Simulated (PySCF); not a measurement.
**C2H3ClO: a look at the electrons**

For C2H3ClO, the scripts below see where an electron leaves and enters, compute its lowest excited states and analyse its density (charges, bond critical points, surface potential).

Computed with PySCF 2.14.0. Level: levels as typed in each script, gas phase, geometry from GFN2-xTB.

## 1. The starting structure

SMILES `CC(=O)Cl`, 7 atoms, charge 0, spin multiplicity 1.

Bond lengths: C1–C2 1.486 Å, C1–H5 1.086 Å, C1–H6 1.087 Å, C1–H7 1.090 Å, C2–O3 1.183 Å, C2–Cl4 1.777 Å. Angles: C2–C1–H5 109.7°, C2–C1–H6 109.6°, C2–C1–H7 109.6°, H5–C1–H6 110.1°, H5–C1–H7 107.7°, H6–C1–H7 110.0°, C1–C2–O3 128.9°, C1–C2–Cl4 111.5°, O3–C2–Cl4 119.7°.

Geometry (Å):

```xyz
7

C     1.2996    0.9902   -0.0005
C     0.4651   -0.2395    0.0002
O     0.8101   -1.3707    0.0001
Cl   -1.2683    0.1510   -0.0001
H     1.0736    1.5850   -0.8804
H     2.3523    0.7173    0.0054
H     1.0650    1.5928    0.8769
```

## 2. Removing and adding an electron (LDA (SVWN)/def2-tzvp)

input.py

```python
import numpy as np
from pyscf import gto, scf, dft
from pyscf.scf import atom_ks, atom_hf
from scipy.linalg import block_diag

def solve(mol, dm0=None, hcore=None):
    mf = (dft.UKS if mol.spin else dft.RKS)(mol, xc='svwn')
    mf.grids.level = 3
    mf = mf.density_fit(auxbasis='def2-universal-jkfit')
    mf.conv_tol, mf.max_cycle = 1e-8, 80
    if hcore is not None:
        mf.get_hcore = lambda *args: hcore
    mf.kernel(dm0)
    if not mf.converged:
        mf = mf.newton().run(mf.mo_coeff, mf.mo_occ, max_cycle=30)
    assert mf.converged, 'SCF not converged'
    return mf

mol = gto.M(atom='''
C      1.29964     0.99019    -0.00053
C      0.46507    -0.23950     0.00016
O      0.81014    -1.37067     0.00015
Cl    -1.26825     0.15095    -0.00006
H      1.07356     1.58496    -0.88043
H      2.35226     0.71726     0.00545
H      1.06497     1.59281     0.87689
''', basis='def2-tzvp', charge=0, spin=0, verbose=4)
mf = solve(mol)
out = dict(e0=mf.e_tot, dm0=mf.make_rdm1(), c=mf.mo_coeff, occ=mf.mo_occ, eps=mf.mo_energy)
for name, dq, spin in [('cation', 1, 1), ('anion', -1, 1)]:
    ion = mol.copy().set(charge=mol.charge + dq, spin=spin).build()
    mi = solve(ion)
    if spin and dq > 0 and mol.nao < 130:
        c, _, stable, _ = mi.stability(return_status=True)
        if not stable:
            mi = solve(ion, mi.make_rdm1(c, mi.mo_occ))
    print(name, 'vertical energy change / eV', (mi.e_tot - mf.e_tot) * 27.211386)
    out.update({'e_' + name: mi.e_tot, 'dm_' + name: mi.make_rdm1(), 's2_' + name: mi.spin_square()[0], 'eps_' + name: mi.mo_energy, 'occ_' + name: mi.mo_occ})
# spherically averaged free atoms, for the promolecule
atm = atom_ks.get_atm_nrks(mol, xc='svwn')
pro = block_diag(*[(atm[a[0]][2] * atm[a[0]][3]) @ atm[a[0]][2].T for a in mol._atom])
np.savez('result.npz', pro=pro, **out)
```

Started as:

```sh
$ OMP_NUM_THREADS=1 python input.py
```

## 4. Excited states (CAM-B3LYP/6-31+g*)

input.py

```python
import numpy as np
from pyscf import gto, scf, dft, tdscf
from pyscf.scf import atom_ks, atom_hf
from scipy.linalg import block_diag

def solve(mol, dm0=None, hcore=None):
    mf = (dft.UKS if mol.spin else dft.RKS)(mol, xc='camb3lyp')
    mf.grids.level = 3
    mf = mf.density_fit(auxbasis='def2-universal-jkfit')
    mf.conv_tol, mf.max_cycle = 1e-8, 80
    if hcore is not None:
        mf.get_hcore = lambda *args: hcore
    mf.kernel(dm0)
    if not mf.converged:
        mf = mf.newton().run(mf.mo_coeff, mf.mo_occ, max_cycle=30)
    assert mf.converged, 'SCF not converged'
    return mf

mol = gto.M(atom='''
C      1.29964     0.99019    -0.00053
C      0.46507    -0.23950     0.00016
O      0.81014    -1.37067     0.00015
Cl    -1.26825     0.15095    -0.00006
H      1.07356     1.58496    -0.88043
H      2.35226     0.71726     0.00545
H      1.06497     1.59281     0.87689
''', basis='6-31+g*', charge=0, spin=0, verbose=4)
mf = solve(mol)
td = mf.TDA()
td.nstates, td.singlet, td.conv_tol = 6, True, 1e-5
td.kernel()
td.analyze()
x, y = np.array([p[0] for p in td.xy]), np.array([p[1] + 0 * p[0] for p in td.xy])
f, mu = td.oscillator_strength(), td.transition_dipole()
nto = [td.get_nto(state=i + 1, verbose=4) for i in range(len(td.e))]
# spherically averaged free atoms, for the promolecule
atm = atom_ks.get_atm_nrks(mol, xc='camb3lyp')
pro = block_diag(*[(atm[a[0]][2] * atm[a[0]][3]) @ atm[a[0]][2].T for a in mol._atom])
np.savez('result.npz', e=td.e, f=f, ok=td.converged, w=[n[0] for n in nto], nto=[n[1] for n in nto], x=x, y=y, c=mf.mo_coeff, occ=mf.mo_occ, eps=mf.mo_energy, pro=pro, mu=mu)
```

## 6. Density, bond paths and surface potential (wB97X/6-31+g*)

input.py

```python
import numpy as np
from pyscf import gto, scf, dft
from pyscf.scf import atom_ks, atom_hf
from scipy.linalg import block_diag

def solve(mol, dm0=None, hcore=None):
    mf = (dft.UKS if mol.spin else dft.RKS)(mol, xc='wb97x')
    mf.grids.level = 3
    mf = mf.density_fit(auxbasis='def2-universal-jkfit')
    mf.conv_tol, mf.max_cycle = 1e-8, 80
    if hcore is not None:
        mf.get_hcore = lambda *args: hcore
    mf.kernel(dm0)
    if not mf.converged:
        mf = mf.newton().run(mf.mo_coeff, mf.mo_occ, max_cycle=30)
    assert mf.converged, 'SCF not converged'
    return mf

mol = gto.M(atom='''
C      1.29964     0.99019    -0.00053
C      0.46507    -0.23950     0.00016
O      0.81014    -1.37067     0.00015
Cl    -1.26825     0.15095    -0.00006
H      1.07356     1.58496    -0.88043
H      2.35226     0.71726     0.00545
H      1.06497     1.59281     0.87689
''', basis='6-31+g*', charge=0, spin=0, verbose=4)
mf = solve(mol)
mf.analyze()
# spherically averaged free atoms, for the promolecule
atm = atom_ks.get_atm_nrks(mol, xc='wb97x')
pro = block_diag(*[(atm[a[0]][2] * atm[a[0]][3]) @ atm[a[0]][2].T for a in mol._atom])
np.savez('result.npz', e=mf.e_tot, c=mf.mo_coeff, occ=mf.mo_occ, eps=mf.mo_energy, pro=pro, dip=mf.dip_moment(verbose=0), s2=mf.spin_square()[0])
```

(Steps that only read results are left out.)

**Question.** What will these runs give? Wanted: vertical ionisation energy; vertical electron affinity; lowest singlet excitation; dipole moment; HOMO, LUMO.

As calculated:

| quantity | value |
| --- | --- |
| vertical ionisation energy (LDA (SVWN)/def2-tzvp) | 10.93 eV |
| vertical electron affinity (LDA (SVWN)/def2-tzvp) | -1.14 eV |
| lowest singlet excitation (CAM-B3LYP/6-31+g*) | 5.24 eV |
| dipole moment (wB97X/6-31+g*) | 3.00 D |
| HOMO, LUMO (wB97X/6-31+g*) | -11.04, 1.23 eV |

**Reading.** The ionisation energy from two SCF runs, 10.93 eV, lies 3.8 eV above −ε(HOMO) = 7.16 eV of the same level, LDA (SVWN)/def2-tzvp, since self-interaction lifts this functional's HOMO. At wB97X/6-31+g*: The highest Hirshfeld charge is on C2 (+0.18 e), the lowest on O3 (−0.22 e). Measured dipole moment of C2H3ClO: 2.72 D (NIST CCCBDB Release 22 (SRD 101), experimental dipoles). This calculation gives 3.00 D (+0.28 D). The geometry is from GFN2-xTB, and vibration is left out. The geometry was not optimised at these levels.

**Sources of the measured values.**

NIST CCCBDB Release 22 (SRD 101), experimental dipoles reports, for the gas of C2H3ClO: dipole moment 2.72 D.

Run times: 3 timed runs behind this (inputs of 7 atoms) took 8.6 s to 1.8 min of wall time each, on one thread of Arm Neoverse V1. The hosts were shared with other jobs.
